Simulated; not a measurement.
# BNH₃ (doublet): inputs that go wrong at distance B1–N2 = 1.926 Å

2 inputs are run for BNH₃ (doublet) as typed; the log has to tell whether the result can be used and what must change.

The runs use an electronic-structure code, Gaussian basis; the settings change from run to run.

### 1 The system

The geometry derives from a PBE0/def2-TZVP stationary point (not a proven minimum). One bond is set to the value named and the two fragments are kept rigid.

5 atoms, charge 0, spin multiplicity 2.

Atoms are counted from 1 here; the program's logs count them from 0.

Bond lengths: B1–H3 1.195 Å, N2–H4 1.011 Å, N2–H5 1.007 Å. Angles: H4–N2–H5 113.1°.

### 2 Attempt 1

in.yaml

```yaml
crystal:
  periodic: [false, false, false]
  atoms:
    - {symbol: B, position_ang: [0.000000, -0.236933, 1.099055]}
    - {symbol: N, position_ang: [0.000000, 0.109565, -0.795521]}
    - {symbol: H, position_ang: [0.000000, 0.600689, 1.951774]}
    - {symbol: H, position_ang: [0.000000, 1.037884, -1.195733]}
    - {symbol: H, position_ang: [0.000000, -0.619825, -1.489479]}
basis:
  gaussian: {orbitals: STO-3G, point_charges: [{charge: -1.00, position_ang: [3.305, -0.610, -0.011]}]}
magnetization: {spin_polarized: false, initial_magnetization: 1}
hamiltonian: {xc: {name: B3LYP}}
correlation: {method: ccsd_t, frozen_orbitals: {B: 0}}
```

Command:

```console
dft run in.yaml --threads 1 --pin off --events-out ev --progress --plain --max-ram 2393MiB
```

The program printed:

```text
Functional definition: B3LYP
  name "B3LYP"
  cite "Stephens, Devlin, Chabalowski & Frisch, J. Phys. Chem. 98, 11623 (1994) doi:10.1021/j100096a001"
  cite "Becke, Phys. Rev. A 38, 3098 (1988) doi:10.1103/PhysRevA.38.3098"
  cite "Lee, Yang & Parr, Phys. Rev. B 37, 785 (1988) doi:10.1103/PhysRevB.37.785"
  cite "Vosko, Wilk & Nusair, Can. J. Phys. 58, 1200 (1980) doi:10.1139/p80-159"
  parameter a0 = 0.2
  parameter ax = 0.72
  parameter ac = 0.81
  exchange = (1 - a0 - ax)*slater_x + ax*b88_x + a0*exact_x
  correlation = (1 - ac)*vwn_rpa_c + ac*lyp_c
Error: "frozen_orbitals" has no count for N
```

Wall time 0.06 s (1 thread of Intel Xeon Platinum 8259CL at 2.50GHz, shared host).

Diagnosis: The run was refused. The frozen-orbital counts are incomplete or too large. To mend it, leave frozen_orbitals out, or give each element a count that its core has.

### 3 Attempt 2

in.yaml

```yaml
crystal:
  periodic: [false, false, false]
  atoms:
    - {symbol: B, position_ang: [0.000000, -0.236933, 1.099055]}
    - {symbol: N, position_ang: [0.000000, 0.109565, -0.795521]}
    - {symbol: H, position_ang: [0.000000, 0.600689, 1.951774]}
    - {symbol: H, position_ang: [0.000000, 1.037884, -1.195733]}
    - {symbol: H, position_ang: [0.000000, -0.619825, -1.489479]}
basis:
  gaussian: {orbitals: def2-mTZVP}
magnetization: {spin_polarized: false, initial_magnetization: 7}
correlation: {method: ccsd_t, electrons: all}
```

Same command.

The program printed (excerpt; [...] marks lines left out):

```text
Functional definition: HF
  name "HF"
  cite "Fock, Z. Phys. 61, 126 (1930) doi:10.1007/BF01340294"
  parent pbe
[...]
437 factors; integrals over basis functions are off by at most 1.2e-3 eV
[...]
mean field -2180.03096954 eV, -80.1146604526 hartree, gradient 2.1e-6 eV, S^2 15.750000; 6 other end points of the search recorded, 0 dependent functions left out
[...]
determinant -2180.03096954 eV, -80.1146604526 hartree, with singles and doubles -2185.41643491 eV, -80.3125726544 hartree
determinant -2178.65485148 eV, -80.0640890465 hartree, with singles and doubles -2184.01874150 eV, -80.2612083691 hartree
reference -2180.03096954 eV, -80.1146604526 hartree; 11, 4 occupied and 36, 43 virtual orbitals, 437 factors
second order -4.53877769 eV of doubles, -0.11050028 eV of singles
cycle   1  -5.38524160 eV  change    2.2e-4 eV  update   1.7e-3
[...]
cycle   9  -5.38539969 eV  change    1.1e-5 eV  update   8.4e-6
perturbative correction -0.08900038 eV, -0.0032707036 hartree
Total energy: -2185.50536961 eV, -80.3158409444 hartree
```

Run time: 4.5 s. Hardware: 1 thread of Intel Xeon Platinum 8259CL at 2.50GHz, shared host.

Diagnosis: The run converged, which proves nothing about the input. Far too many unpaired electrons are asked for. Its energy belongs to the state of multiplicity 8, not to the doublet that was meant. Cure: set initial_magnetization to that of the wanted state.

### 4 How the runs ended

| attempt | level | ended | cause | time |
| --- | --- | --- | --- | --- |
| 1 | CCSD(T)/STO-3G | refused | the frozen-orbital counts are incomplete or too large | 0.06 s |
| 2 | CCSD(T) on ROHF/def2-mTZVP | converged | far too many unpaired electrons are asked for | 4.5 s |

1 refused, 1 converged. The input that converges on a wrong geometry or spin is the dangerous one: no error points at it, so geometry and ⟨S²⟩ have to be checked.
